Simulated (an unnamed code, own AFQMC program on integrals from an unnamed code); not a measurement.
**AlBH (quartet): quantum Monte Carlo beside coupled cluster at distance B1–Al2 = 3.044 Å, 6-31G**

How near does AFQMC come to the top of the ladder for AlBH (quartet)?

Computed with the unnamed code, Gaussian basis, and an in-house AFQMC program on its integrals; all values are calculated. Level: 6-31G, frozen cores.

To be run: Full CI; PBE (unrestricted); r2SCAN (unrestricted); CCSD(T) on UHF; PBE0 (unrestricted); B3LYP (unrestricted); Full CI; wB97M-V (unrestricted); Full CI (sextet); B2PLYP (unrestricted); CCSDT(Q) on UHF; CCSDTQ on UHF; Phaseless AFQMC, first-order trial on UHF; Phaseless AFQMC, CID trial on UHF.

3 further runs of the same task are left out: 3 that didn't finish. Runs told in other sessions of the task aren't counted.

## Step 1: What is computed

The geometry derives from a PBE0/def2-TZVP stationary point (not a proven minimum). One bond is set to the value named and the two fragments are kept rigid.

3 atoms, charge 0, spin multiplicity 4.

Atoms are counted from 1 here; the program's logs count them from 0.

Bond lengths: B1–H3 1.185 Å.

Geometry (Å):

```xyz
3
charge 0, multiplicity 4
B     0.0000    0.0000    0.6196
Al    0.0000    0.0000   -2.4244
H     0.0000    0.0000    1.8047
```

## Step 2: Full CI

in.yaml

```yaml
crystal:
  periodic: [false, false, false]
  atoms:
    - {symbol: B, position_ang: [0.000000, 0.000000, 0.619633]}
    - {symbol: Al, position_ang: [0.000000, 0.000000, -2.424367]}
    - {symbol: H, position_ang: [0.000000, 0.000000, 1.804733]}
basis:
  gaussian: {orbitals: 6-31G}
magnetization: {spin_polarized: false, initial_magnetization: 3}
correlation: {method: fci, electrons: outside_noble_gas}
```

On the command line:

```sh
$ dft run in.yaml --threads 1 --pin off --events-out ev --progress --plain --max-ram 16896MiB --backend cuda --devices 0, --max-vram 18GiB
```

Output, cut to the lines that bear on the results:

```text
Functional definition: HF
  name "HF"
  cite "Fock, Z. Phys. 61, 126 (1930) doi:10.1007/BF01340294"
  parent pbe
[...]
491 factors; integrals over basis functions are off by at most 1.1e-7 eV
[...]
mean field -7264.36531507 eV, -266.9605013653 hartree, gradient 6.7e-6 eV, S^2 3.750000; 13 other end points of the search recorded, 0 dependent functions left out
[...]
determinant -7264.36531507 eV, -266.9605013653 hartree, with singles and doubles -7266.41625324 eV, -267.0358719528 hartree
determinant -7264.08409709 eV, -266.9501667950 hartree, with singles and doubles -7265.92341597 eV, -267.0177605171 hartree
determinant -7263.76037622 eV, -266.9382702725 hartree, with singles and doubles -7266.45063640 eV, -267.0371355104 hartree
determinant -7264.36531507 eV, -266.9605013653 hartree, with singles and doubles -7266.48004632 eV, -267.0382163054 hartree
determinant -7264.08409709 eV, -266.9501667950 hartree, with singles and doubles -7265.92432088 eV, -267.0177937719 hartree
determinant -7263.76037622 eV, -266.9382702725 hartree, with singles and doubles -7266.45550114 eV, -267.0373142865 hartree
6 core orbitals not correlated: weight in the atoms' cores, before any rotation towards them, 1.000 or more for the frozen orbitals, at most 0.000 for the correlated occupied ones
reference -7264.36531507 eV, -266.9605013653 hartree; 5, 2 occupied and 13, 16 virtual orbitals, 491 factors
state -7266.66307544 eV, -267.0449425014 hartree
Total energy: -7266.66307544 eV, -267.0449425014 hartree
```

Wall time 6 s (1 × NVIDIA H100 80GB HBM3 with 1 thread of AMD EPYC 7R13 (Zen 3), shared host); peak host memory 1.6 GiB.

From the report: 331,072 determinants, symmetry A2.

## Step 3: PBE (unrestricted)

Edit in.yaml of step 2 so:

```diff
@@ -8,3 +8,4 @@
   gaussian: {orbitals: 6-31G}
-magnetization: {spin_polarized: false, initial_magnetization: 3}
-correlation: {method: fci, electrons: outside_noble_gas}
+magnetization: {spin_polarized: true, initial_magnetization: 3}
+hamiltonian: {xc: {name: PBE}}
+output: {orbitals: {seedname: orbitals}}
```

On the command line:

```sh
$ dft run in.yaml --threads 1 --pin off --events-out ev --progress --plain --max-ram 5632MiB --backend cpu
```

Output, cut to the lines that bear on the results:

```text
Functional definition: PBE
  name "PBE"
  cite "Perdew, Burke & Ernzerhof, Phys. Rev. Lett. 77, 3865 (1996) doi:10.1103/PhysRevLett.77.3865"
  parent pbe
[...]
296 factors; integrals over basis functions are off by at most 2.6e-4 eV
[...]
mean field -7277.47059560 eV, -267.4421115415 hartree, gradient 4.5e-5 eV, S^2 3.757660; 9 other end points of the search recorded, 0 dependent functions left out
reference -7277.47062745 eV, -267.4421127122 hartree; 11, 8 occupied and 13, 16 virtual orbitals, 296 factors
Total energy: -7277.47062745 eV, -267.4421127122 hartree
```

Wall time 1.5 s (1 thread of AMD EPYC 7R13 (Zen 3), shared host); peak memory 1.6 GiB.

From the report: ⟨S²⟩ of the determinant 3.758 (pure quartet: 3.75).

## Step 4: r2SCAN (unrestricted)

Edit in.yaml of step 3 so:

```diff
@@ -9,3 +9,2 @@
 magnetization: {spin_polarized: true, initial_magnetization: 3}
-hamiltonian: {xc: {name: PBE}}
-output: {orbitals: {seedname: orbitals}}
+hamiltonian: {xc: {name: r2SCAN}}
```

The command is unchanged.

Output, cut to the lines that bear on the results:

```text
Functional definition: r2SCAN
  name "r2SCAN"
  cite "Furness, Kaplan, Ning, Perdew & Sun, J. Phys. Chem. Lett. 11, 8208 (2020) doi:10.1021/acs.jpclett.0c02405"
  cite "Furness, Kaplan, Ning, Perdew & Sun, J. Phys. Chem. Lett. 11, 9248 (2020) doi:10.1021/acs.jpclett.0c03077"
  parent r2scan
[...]
296 factors; integrals over basis functions are off by at most 2.6e-4 eV
[...]
mean field -7281.07950972 eV, -267.5747366892 hartree, gradient 1.0e-5 eV, S^2 3.770969; 7 other end points of the search recorded, 0 dependent functions left out
reference -7281.07952286 eV, -267.5747371722 hartree; 11, 8 occupied and 13, 16 virtual orbitals, 296 factors
Total energy: -7281.07952286 eV, -267.5747371722 hartree
```

Run time: 3.8 s. Hardware: 1 thread of AMD EPYC 7R13 (Zen 3), shared host; peak memory 1.6 GiB.

From the report: ⟨S²⟩ of the determinant 3.771 (pure quartet: 3.75).

## Step 5: CCSD(T) on UHF

Edit in.yaml of step 4 so:

```diff
@@ -9,2 +9,2 @@
 magnetization: {spin_polarized: true, initial_magnetization: 3}
-hamiltonian: {xc: {name: r2SCAN}}
+correlation: {method: ccsd_t, electrons: outside_noble_gas, hamiltonian_folder: ham}
```

On the command line:

```sh
$ dft run in.yaml --threads 1 --pin off --events-out ev --progress --plain --max-ram 16896MiB --backend cuda --devices 0, --max-vram 18GiB
```

Output, cut to the lines that bear on the results:

```text
Functional definition: HF
  name "HF"
  cite "Fock, Z. Phys. 61, 126 (1930) doi:10.1007/BF01340294"
  parent pbe
[...]
296 factors; integrals over basis functions are off by at most 2.6e-4 eV
[...]
mean field -7264.43255473 eV, -266.9629723771 hartree, gradient 4.2e-6 eV, S^2 3.790886; 18 other end points of the search recorded, 0 dependent functions left out
determinant -7264.43255473 eV, -266.9629723771 hartree, with singles and doubles -7266.41524007 eV, -267.0358347193 hartree
determinant -7264.16961925 eV, -266.9533096763 hartree, with singles and doubles -7265.92205124 eV, -267.0177103643 hartree
determinant -7263.81864279 eV, -266.9404115295 hartree, with singles and doubles -7266.45008916 eV, -267.0371154000 hartree
determinant -7263.29189254 eV, -266.9210538149 hartree, with singles and doubles -7265.10388207 eV, -266.9876432017 hartree
[...]
determinant -7263.81864279 eV, -266.9404115295 hartree, with singles and doubles -7266.45324782 eV, -267.0372314786 hartree
determinant -7263.29189254 eV, -266.9210538149 hartree, with singles and doubles -7265.10540557 eV, -266.9876991894 hartree
determinant -7263.10473268 eV, -266.9141758167 hartree, with singles and doubles -7264.53514558 eV, -266.9667425213 hartree
determinant -7262.49563217 eV, -266.8917917857 hartree, with singles and doubles -7265.55341357 eV, -267.0041631796 hartree
6 core orbitals not correlated: weight in the atoms' cores, before any rotation towards them, 1.000 or more for the frozen orbitals, at most 0.000 for the correlated occupied ones
reference -7264.43255473 eV, -266.9629723771 hartree; 5, 2 occupied and 13, 16 virtual orbitals, 296 factors
second order -1.18353332 eV of doubles, -0.00000000 eV of singles
cycle   1  -2.04712088 eV  change    5.9e-7 eV  update   3.2e-6
perturbative correction -0.09213212 eV, -0.0033857931 hartree
Total energy: -7266.57180773 eV, -267.0415884749 hartree
```

It took 6.5 s on 1 × NVIDIA H100 80GB HBM3 with 1 thread of AMD EPYC 7R13 (Zen 3), shared host; peak host memory 1.6 GiB.

From the report: ⟨S²⟩ of the determinant 3.791 (pure quartet: 3.75); correlation -2.1393 eV; T1 0.106; largest double amplitude 0.32.

This run also writes the integrals to the folder ham.

## Step 6: PBE0 (unrestricted)

Edit in.yaml of step 5 so:

```diff
@@ -9,2 +9,3 @@
 magnetization: {spin_polarized: true, initial_magnetization: 3}
-correlation: {method: ccsd_t, electrons: outside_noble_gas, hamiltonian_folder: ham}
+hamiltonian: {xc: {name: PBE0}}
+output: {orbitals: {seedname: orbitals}}
```

On the command line:

```sh
$ dft run in.yaml --threads 1 --pin off --events-out ev --progress --plain --max-ram 5632MiB --backend cpu
```

Output, cut to the lines that bear on the results:

```text
Functional definition: PBE0
  name "PBE0"
  cite "Adamo & Barone, J. Chem. Phys. 110, 6158 (1999) doi:10.1063/1.478522"
  cite "Perdew, Burke & Ernzerhof, Phys. Rev. Lett. 77, 3865 (1996) doi:10.1103/PhysRevLett.77.3865"
  parent pbe
[...]
296 factors; integrals over basis functions are off by at most 2.6e-4 eV
[...]
mean field -7277.96659676 eV, -267.4603392480 hartree, gradient 6.5e-6 eV, S^2 3.761290; 8 other end points of the search recorded, 0 dependent functions left out
reference -7277.96662105 eV, -267.4603401408 hartree; 11, 8 occupied and 13, 16 virtual orbitals, 296 factors
Total energy: -7277.96662105 eV, -267.4603401408 hartree
```

Wall time 1.9 s (1 thread of AMD EPYC 7R13 (Zen 3), shared host); peak memory 1.6 GiB.

From the report: ⟨S²⟩ of the determinant 3.761 (pure quartet: 3.75).

## Step 7: B3LYP (unrestricted)

Edit in.yaml of step 6 so:

```diff
@@ -9,3 +9,2 @@
 magnetization: {spin_polarized: true, initial_magnetization: 3}
-hamiltonian: {xc: {name: PBE0}}
-output: {orbitals: {seedname: orbitals}}
+hamiltonian: {xc: {name: B3LYP}}
```

Launched as before.

Output, cut to the lines that bear on the results:

```text
Functional definition: B3LYP
  name "B3LYP"
  cite "Stephens, Devlin, Chabalowski & Frisch, J. Phys. Chem. 98, 11623 (1994) doi:10.1021/j100096a001"
  cite "Becke, Phys. Rev. A 38, 3098 (1988) doi:10.1103/PhysRevA.38.3098"
  cite "Lee, Yang & Parr, Phys. Rev. B 37, 785 (1988) doi:10.1103/PhysRevB.37.785"
  cite "Vosko, Wilk & Nusair, Can. J. Phys. 58, 1200 (1980) doi:10.1139/p80-159"
[...]
296 factors; integrals over basis functions are off by at most 2.6e-4 eV
[...]
mean field -7282.80267815 eV, -267.6380619609 hartree, gradient 3.8e-6 eV, S^2 3.757727; 7 other end points of the search recorded, 0 dependent functions left out
reference -7282.80286762 eV, -267.6380689240 hartree; 11, 8 occupied and 13, 16 virtual orbitals, 296 factors
Total energy: -7282.80286762 eV, -267.6380689240 hartree
```

It took 2 s on 1 thread of AMD EPYC 7R13 (Zen 3), shared host; peak memory 1.6 GiB.

From the report: ⟨S²⟩ of the determinant 3.758 (pure quartet: 3.75).

## Step 8: Full CI

in.yaml

```yaml
hamiltonian:
  integrals:
    folder: ../ham
correlation: {method: fci}
```

On the command line:

```sh
$ dft run in.yaml --threads 1 --pin off --events-out ev --progress --plain --max-ram 16896MiB --backend cuda --devices 0, --max-vram 18GiB
```

Output:

```text
Functional definition: HF
  name "HF"
  cite "Fock, Z. Phys. 61, 126 (1930) doi:10.1007/BF01340294"
  parent pbe
  exchange = exact_x
  correlation = 0
reference -7264.43255473 eV, -266.9629723771 hartree; 5, 2 occupied and 13, 16 virtual orbitals, 296 factors
state -7266.66338353 eV, -267.0449538234 hartree
Total energy: -7266.66338353 eV, -267.0449538234 hartree
```

Wall time 3.2 s (1 × NVIDIA H100 80GB HBM3 with 1 thread of AMD EPYC 7R13 (Zen 3), shared host); peak host memory 1.6 GiB.

From the report: 331,072 determinants.

## Step 9: wB97M-V (unrestricted)

in.yaml

```yaml
crystal:
  periodic: [false, false, false]
  atoms:
    - {symbol: B, position_ang: [0.000000, 0.000000, 0.619633]}
    - {symbol: Al, position_ang: [0.000000, 0.000000, -2.424367]}
    - {symbol: H, position_ang: [0.000000, 0.000000, 1.804733]}
basis:
  gaussian: {orbitals: 6-31G}
magnetization: {spin_polarized: true, initial_magnetization: 3}
hamiltonian: {xc: {name: wB97M-V}}
output: {orbitals: {seedname: orbitals}}
```

On the command line:

```sh
$ dft run in.yaml --threads 1 --pin off --events-out ev --progress --plain --max-ram 5632MiB --backend cpu
```

Output, cut to the lines that bear on the results:

```text
Functional definition: wB97M-V
  name "wB97M-V"
  cite "Mardirossian & Head-Gordon, J. Chem. Phys. 144, 214110 (2016) doi:10.1063/1.4952647"
  cite "Becke, J. Chem. Phys. 107, 8554 (1997) doi:10.1063/1.475007"
  cite "Vydrov & Van Voorhis, J. Chem. Phys. 133, 244103 (2010) doi:10.1063/1.3521275"
  # Of w^i u^j: cxij and so on, Table III.
[...]
  gx(w, u) = 1 - cx + cx01*u + cx10*w
  gss(w, u) = css00 + css04*u^4 + css10*w + css20*w^2 + css43*w^4*u^3
  gos(w, u) = cos00 + cos10*w + (cos20 + cos21*u)*w^2 + (cos60 + cos61*u)*w^6
[...]
      + integral(e_c_pw_mod_opposite_spin*gos(b97_w_opposite, b97_u_opposite)) + vv10(b, c)
296 factors; integrals over basis functions are off by at most 2.6e-4 eV
121 factors; integrals over basis functions are off by at most 8.1e-6 eV
[...]
mean field -7280.88013004 eV, -267.5674096213 hartree, gradient 1.4e-5 eV, S^2 3.755493; 4 other end points of the search recorded, 0 dependent functions left out
reference -7280.88016170 eV, -267.5674107846 hartree; 11, 8 occupied and 13, 16 virtual orbitals, 296 factors
Total energy: -7280.88016170 eV, -267.5674107846 hartree
```

Run time: 3.5 s. Hardware: 1 thread of AMD EPYC 7R13 (Zen 3), shared host; peak memory 1.6 GiB.

From the report: ⟨S²⟩ of the determinant 3.755 (pure quartet: 3.75).

## Step 10: Full CI (sextet)

Edit in.yaml of step 9 so:

```diff
@@ -8,4 +8,3 @@
   gaussian: {orbitals: 6-31G}
-magnetization: {spin_polarized: true, initial_magnetization: 3}
-hamiltonian: {xc: {name: wB97M-V}}
-output: {orbitals: {seedname: orbitals}}
+magnetization: {spin_polarized: false, initial_magnetization: 5}
+correlation: {method: fci, electrons: outside_noble_gas}
```

On the command line:

```sh
$ dft run in.yaml --threads 1 --pin off --events-out ev --progress --plain --max-ram 16896MiB --backend cuda --devices 0, --max-vram 18GiB
```

Output, cut to the lines that bear on the results:

```text
Functional definition: HF
  name "HF"
  cite "Fock, Z. Phys. 61, 126 (1930) doi:10.1007/BF01340294"
  parent pbe
[...]
493 factors; integrals over basis functions are off by at most 1.1e-7 eV
[...]
mean field -7261.86874533 eV, -266.8687541194 hartree, gradient 2.4e-6 eV, S^2 8.750000; 8 other end points of the search recorded, 0 dependent functions left out
[...]
6 core orbitals not correlated: weight in the atoms' cores, before any rotation towards them, 1.000 or more for the frozen orbitals, at most 0.000 for the correlated occupied ones
reference -7261.86874533 eV, -266.8687541194 hartree; 6, 1 occupied and 12, 17 virtual orbitals, 493 factors
state -7262.96972646 eV, -266.9092144298 hartree
Total energy: -7262.96972646 eV, -266.9092144298 hartree
```

Wall time 3.4 s (1 × NVIDIA H100 80GB HBM3 with 1 thread of AMD EPYC 7R13 (Zen 3), shared host); peak host memory 1.6 GiB.

From the report: 83,552 determinants, symmetry B2.

## Step 11: B2PLYP (unrestricted)

Edit in.yaml of step 10 so:

```diff
@@ -8,3 +8,4 @@
   gaussian: {orbitals: 6-31G}
-magnetization: {spin_polarized: false, initial_magnetization: 5}
-correlation: {method: fci, electrons: outside_noble_gas}
+magnetization: {spin_polarized: true, initial_magnetization: 3}
+hamiltonian: {xc: {name: B2PLYP}}
+correlation: {electrons: outside_noble_gas}
```

On the command line:

```sh
$ dft run in.yaml --threads 1 --pin off --events-out ev --progress --plain --max-ram 5632MiB --backend cpu
```

Output, cut to the lines that bear on the results:

```text
Functional definition: B2PLYP
  name "B2PLYP"
  cite "Grimme, J. Chem. Phys. 124, 034108 (2006) doi:10.1063/1.2148954"
  cite "Becke, Phys. Rev. A 38, 3098 (1988) doi:10.1103/PhysRevA.38.3098"
  cite "Lee, Yang & Parr, Phys. Rev. B 37, 785 (1988) doi:10.1103/PhysRevB.37.785"
[...]
296 factors; integrals over basis functions are off by at most 2.6e-4 eV
[...]
mean field -7276.97306995 eV, -267.4238278112 hartree, gradient 7.8e-6 eV, S^2 3.766697; 8 other end points of the search recorded, 0 dependent functions left out
6 core orbitals not correlated: weight in the atoms' cores, before any rotation towards them, 1.000 or more for the frozen orbitals, at most 0.000 for the correlated occupied ones
reference -7276.97319287 eV, -267.4238323285 hartree; 5, 2 occupied and 13, 16 virtual orbitals, 296 factors
second order -1.81434774 eV of doubles, -0.00000000 eV of singles
Total energy: -7277.46306676 eV, -267.4418348619 hartree
```

Wall time 1.3 s (1 thread of AMD EPYC 7R13 (Zen 3), shared host); peak memory 1.6 GiB.

From the report: ⟨S²⟩ of the determinant 3.767 (pure quartet: 3.75).

## Step 12: CCSDT(Q) on UHF

Edit in.yaml of step 11 so:

```diff
@@ -9,3 +9,2 @@
 magnetization: {spin_polarized: true, initial_magnetization: 3}
-hamiltonian: {xc: {name: B2PLYP}}
-correlation: {electrons: outside_noble_gas}
+correlation: {method: ccsdt_q, electrons: outside_noble_gas}
```

On the command line:

```sh
$ dft run in.yaml --threads 1 --pin off --events-out ev --progress --plain --max-ram 16896MiB --backend cuda --devices 0, --max-vram 18GiB
```

Output, cut to the lines that bear on the results:

```text
Functional definition: HF
  name "HF"
  cite "Fock, Z. Phys. 61, 126 (1930) doi:10.1007/BF01340294"
  parent pbe
[...]
491 factors; integrals over basis functions are off by at most 1.1e-7 eV
[...]
mean field -7264.43258951 eV, -266.9629736551 hartree, gradient 2.6e-6 eV, S^2 3.790885; 17 other end points of the search recorded, 0 dependent functions left out
determinant -7264.43258951 eV, -266.9629736551 hartree, with singles and doubles -7266.41527957 eV, -267.0358361709 hartree
determinant -7264.16965955 eV, -266.9533111573 hartree, with singles and doubles -7265.92209275 eV, -267.0177118897 hartree
determinant -7263.81867803 eV, -266.9404128245 hartree, with singles and doubles -7266.45013217 eV, -267.0371169805 hartree
determinant -7263.29193104 eV, -266.9210552298 hartree, with singles and doubles -7265.10392272 eV, -266.9876446956 hartree
[...]
determinant -7263.29193104 eV, -266.9210552298 hartree, with singles and doubles -7265.10544648 eV, -266.9877006929 hartree
determinant -7263.10478582 eV, -266.9141777696 hartree, with singles and doubles -7264.53519854 eV, -266.9667444677 hartree
determinant -7262.49563898 eV, -266.8917920360 hartree, with singles and doubles -7265.55346615 eV, -267.0041651119 hartree
6 core orbitals not correlated: weight in the atoms' cores, before any rotation towards them, 1.000 or more for the frozen orbitals, at most 0.000 for the correlated occupied ones
reference -7264.43258951 eV, -266.9629736551 hartree; 5, 2 occupied and 13, 16 virtual orbitals, 491 factors
second order -1.18354844 eV of doubles, -0.00000000 eV of singles
cycle   1  -1.56917686 eV  change   -3.9e-1 eV  update   8.1e-2
[...]
cycle  29  -2.21700061 eV  change   -2.7e-7 eV  update   3.2e-7
perturbative correction -0.01493464 eV, -0.0005488378 hartree
WARN: these amplitudes may be one of several solutions (largest doubles amplitude 0.53, level shift 0.00 eV)
Total energy: -7266.66452475 eV, -267.0449957626 hartree
```

Wall time 6.5 s (1 × NVIDIA H100 80GB HBM3 with 1 thread of AMD EPYC 7R13 (Zen 3), shared host); peak host memory 1.6 GiB.

From the report: ⟨S²⟩ of the determinant 3.791 (pure quartet: 3.75); correlation -2.2319 eV; T1 0.147; largest double amplitude 0.53. The report flags that the cluster equations may have other roots.

## Step 13: CCSDTQ on UHF

Edit in.yaml of step 12 so:

```diff
@@ -9,2 +9,2 @@
 magnetization: {spin_polarized: true, initial_magnetization: 3}
-correlation: {method: ccsdt_q, electrons: outside_noble_gas}
+correlation: {method: ccsdtq, electrons: outside_noble_gas}
```

Same command.

Output, cut to the lines that bear on the results:

```text
Functional definition: HF
  name "HF"
  cite "Fock, Z. Phys. 61, 126 (1930) doi:10.1007/BF01340294"
  parent pbe
[...]
491 factors; integrals over basis functions are off by at most 1.1e-7 eV
[...]
mean field -7264.43258951 eV, -266.9629736551 hartree, gradient 2.6e-6 eV, S^2 3.790885; 17 other end points of the search recorded, 0 dependent functions left out
determinant -7264.43258951 eV, -266.9629736551 hartree, with singles and doubles -7266.41527957 eV, -267.0358361709 hartree
determinant -7264.16965955 eV, -266.9533111573 hartree, with singles and doubles -7265.92209275 eV, -267.0177118897 hartree
determinant -7263.81867803 eV, -266.9404128245 hartree, with singles and doubles -7266.45013217 eV, -267.0371169805 hartree
determinant -7263.29193104 eV, -266.9210552298 hartree, with singles and doubles -7265.10392272 eV, -266.9876446956 hartree
[...]
determinant -7263.81867803 eV, -266.9404128245 hartree, with singles and doubles -7266.45328970 eV, -267.0372330176 hartree
determinant -7263.29193104 eV, -266.9210552298 hartree, with singles and doubles -7265.10544648 eV, -266.9877006929 hartree
determinant -7263.10478582 eV, -266.9141777696 hartree, with singles and doubles -7264.53519854 eV, -266.9667444677 hartree
determinant -7262.49563898 eV, -266.8917920360 hartree, with singles and doubles -7265.55346615 eV, -267.0041651119 hartree
6 core orbitals not correlated: weight in the atoms' cores, before any rotation towards them, 1.000 or more for the frozen orbitals, at most 0.000 for the correlated occupied ones
reference -7264.43258951 eV, -266.9629736551 hartree; 5, 2 occupied and 13, 16 virtual orbitals, 491 factors
second order -1.18354844 eV of doubles, -0.00000000 eV of singles
cycle   1  -1.56917738 eV  change   -3.9e-1 eV  update   8.1e-2
[...]
cycle  31  -2.23020607 eV  change   -1.5e-7 eV  update   6.6e-7
WARN: these amplitudes may be one of several solutions (largest doubles amplitude 0.55, level shift 0.00 eV)
Total energy: -7266.66279558 eV, -267.0449322166 hartree
```

Wall time 13 s (1 × NVIDIA H100 80GB HBM3 with 1 thread of AMD EPYC 7R13 (Zen 3), shared host); peak host memory 1.6 GiB.

From the report: ⟨S²⟩ of the determinant 3.791 (pure quartet: 3.75); correlation -2.2302 eV; T1 0.151; largest double amplitude 0.55. The report flags that the cluster equations may have other roots.

[end of part 1 of 2]
